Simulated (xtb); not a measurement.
xtb input (GFN2-xTB):

```bash
xtb mol.xyz --gfn 2 --sp --chrg 0 --uhf 1
```
mol.xyz:
```
5

O     -0.22489627     1.19921299    -0.07691899
C     -0.43632120     0.02838055    -0.00994382
N      0.41790027    -0.99734550     0.06832224
H      0.07146814    -1.93733424     0.11876215
H      1.42032731    -0.84523444     0.07799705
```

Output:

```
-----------------------------------------------------------
     |                   =====================                   |
     |                           x T B                           |
     |                   =====================                   |
     |                         S. Grimme                         |
     |          Mulliken Center for Theoretical Chemistry        |
     |                    University of Bonn                     |
      -----------------------------------------------------------

   xtb is free software: you can redistribute it and/or modify it under
   the terms of the GNU Lesser General Public License as published by
   the Free Software Foundation, either version 3 of the License, or
   (at your option) any later version.

   xtb is distributed in the hope that it will be useful,
   but WITHOUT ANY WARRANTY; without even the implied warranty of
   MERCHANTABILITY or FITNESS FOR A PARTICULAR PURPOSE.  See the
   GNU Lesser General Public License for more details.

   Cite this work as:
   * C. Bannwarth, E. Caldeweyher, S. Ehlert, A. Hansen, P. Pracht,
     J. Seibert, S. Spicher, S. Grimme, WIREs Comput. Mol. Sci., 2020, 11,
     e01493. DOI: 10.1002/wcms.1493

   for GFN2-xTB:
   * C. Bannwarth, S. Ehlert and S. Grimme., J. Chem. Theory Comput., 2019,
     15, 1652-1671. DOI: 10.1021/acs.jctc.8b01176
   for GFN1-xTB:
   * S. Grimme, C. Bannwarth, P. Shushkov, J. Chem. Theory Comput., 2017,
     13, 1989-2009. DOI: 10.1021/acs.jctc.7b00118
   for GFN0-xTB:
   * P. Pracht, E. Caldeweyher, S. Ehlert, S. Grimme, ChemRxiv, 2019, preprint.
     DOI: 10.26434/chemrxiv.8326202.v1
   for GFN-FF:
   * S. Spicher and S. Grimme, Angew. Chem. Int. Ed., 2020, 59, 15665-15673.
     DOI: 10.1002/anie.202004239

   for ALPB and GBSA implicit solvation:
   * S. Ehlert, M. Stahn, S. Spicher, S. Grimme, J. Chem. Theory Comput.,
     2021, 17, 4250-4261. DOI: 10.1021/acs.jctc.1c00471

   for ddCOSMO and CPCM-X implicit solvation:
   * M. Stahn, S. Ehlert, S. Grimme, J. Phys. Chem. A,
     2023, XX, XXXX-XXXX. DOI: 10.1021/acs.jpca.3c04382

   for DFT-D4:
   * E. Caldeweyher, C. Bannwarth and S. Grimme, J. Chem. Phys., 2017,
     147, 034112. DOI: 10.1063/1.4993215
   * E. Caldeweyher, S. Ehlert, A. Hansen, H. Neugebauer, S. Spicher,
     C. Bannwarth and S. Grimme, J. Chem. Phys., 2019, 150, 154122.
     DOI: 10.1063/1.5090222
   * E. Caldeweyher, J.-M. Mewes, S. Ehlert and S. Grimme, Phys. Chem. Chem. Phys.
     2020, 22, 8499-8512. DOI: 10.1039/D0CP00502A

   for sTDA-xTB:
   * S. Grimme and C. Bannwarth, J. Chem. Phys., 2016, 145, 054103.
     DOI: 10.1063/1.4959605

   in the mass-spec context:
   * V. Asgeirsson, C. Bauer and S. Grimme, Chem. Sci., 2017, 8, 4879.
[...]
         8        2.0000           -0.4401402             -11.9768
         9        1.0000           -0.3049823              -8.2990 (HOMO)
        10                         -0.2034540              -5.5363 (LUMO)
        11                          0.0093494               0.2544
        12                          0.2073813               5.6431
        13                          0.3311256               9.0104
        14                          0.6921106              18.8333
      -------------------------------------------------------------
                  HL-Gap            0.1015283 Eh            2.7627 eV
             Fermi-level           -0.3133897 Eh           -8.5278 eV

 SCC (total)                   0 d,  0 h,  0 min,  0.005 sec
 SCC setup                      ...        0 min,  0.000 sec (  4.147%)
 Dispersion                     ...        0 min,  0.000 sec (  1.816%)
 classical contributions        ...        0 min,  0.000 sec (  0.713%)
 integral evaluation            ...        0 min,  0.000 sec (  9.861%)
 iterations                     ...        0 min,  0.003 sec ( 59.713%)
 molecular gradient             ...        0 min,  0.001 sec ( 18.158%)
 printout                       ...        0 min,  0.000 sec (  5.034%)

         :::::::::::::::::::::::::::::::::::::::::::::::::::::
         ::                     SUMMARY                     ::
         :::::::::::::::::::::::::::::::::::::::::::::::::::::
         :: total energy             -10.061366530916 Eh    ::
         :: gradient norm              0.030826870317 Eh/a0 ::
         :: HOMO-LUMO gap              2.762725450487 eV    ::
         ::.................................................::
         :: SCC energy               -10.167686087840 Eh    ::
         :: -> isotropic ES            0.025136738221 Eh    ::
         :: -> anisotropic ES          0.001424401520 Eh    ::
         :: -> anisotropic XC          0.002373192227 Eh    ::
         :: -> dispersion             -0.001288310310 Eh    ::
         :: repulsion energy           0.106319556924 Eh    ::
         :: add. restraining           0.000000000000 Eh    ::
         :: total charge              -0.000000000000 e     ::
         :::::::::::::::::::::::::::::::::::::::::::::::::::::

           -------------------------------------------------
          |                Property Printout                |
           -------------------------------------------------

    * Orbital Energies and Occupations

         #    Occupation            Energy/Eh            Energy/eV
      -------------------------------------------------------------
         1        2.0000           -0.7118493             -19.3704
         2        2.0000           -0.6608276             -17.9820
         3        2.0000           -0.6010770             -16.3561
         4        2.0000           -0.5755119             -15.6605
         5        2.0000           -0.5459379             -14.8557
         6        2.0000           -0.5413446             -14.7307
         7        2.0000           -0.4884441             -13.2912
         8        2.0000           -0.4401402             -11.9768
         9        1.0000           -0.3049823              -8.2990 (HOMO)
        10                         -0.2034540              -5.5363 (LUMO)
        11                          0.0093494               0.2544
        12                          0.2073813               5.6431
        13                          0.3311256               9.0104
        14                          0.6921106              18.8333
      -------------------------------------------------------------
                  HL-Gap            0.1015283 Eh            2.7627 eV
Note: The following floating-point exceptions are signalling: IEEE_DENORMAL
normal termination of xtb
             Fermi-level           -0.3133897 Eh           -8.5278 eV

     #   Z          covCN         q      C6AA      α(0)
     1   8 O        0.857    -0.310    19.960     5.990
     2   6 C        1.766     0.170    27.160     8.426
     3   7 N        2.632    -0.233    26.109     7.589
     4   1 H        0.861     0.188     1.167     1.693
     5   1 H        0.860     0.185     1.187     1.707

 Mol. C6AA /au·bohr⁶  :        285.831855
 Mol. C8AA /au·bohr⁸  :       6304.514177
 Mol. α(0) /au        :         25.404144

Wiberg/Mayer (AO) data.
largest (>0.10) Wiberg bond orders for each atom

 ---------------------------------------------------------------------------
     #   Z sym  total        # sym  WBO       # sym  WBO       # sym  WBO
 ---------------------------------------------------------------------------
     1   8 O    2.213 --     2 C    2.005     3 N    0.177
     2   6 C    3.382 --     1 O    2.005     3 N    1.344
     3   7 N    3.386 --     2 C    1.344     4 H    0.949     5 H    0.916
                             1 O    0.177
     4   1 H    0.965 --     3 N    0.949
     5   1 H    0.964 --     3 N    0.916
 ---------------------------------------------------------------------------

Topologies differ in total number of bonds
Writing topology from bond orders to xtbtopo.mol

molecular dipole:
                 x           y           z       tot (Debye)
 q only:        0.329      -1.239       0.081
   full:        0.542      -1.437       0.097       3.912
molecular quadrupole (traceless):
                xx          xy          yy          xz          yz          zz
 q only:        0.958      -0.371      -0.048       0.058      -0.060      -0.910
  q+dip:        1.370      -0.274      -0.046       0.068      -0.083      -1.324
   full:        1.273      -0.276      -0.552       0.054      -0.016      -0.721

           -------------------------------------------------
          | TOTAL ENERGY              -10.061366530916 Eh   |
          | GRADIENT NORM               0.030826870317 Eh/α |
          | HOMO-LUMO GAP               2.762725450487 eV   |
           -------------------------------------------------

------------------------------------------------------------------------
------------------------------------------------------------------------
 total:
 SCF:
```
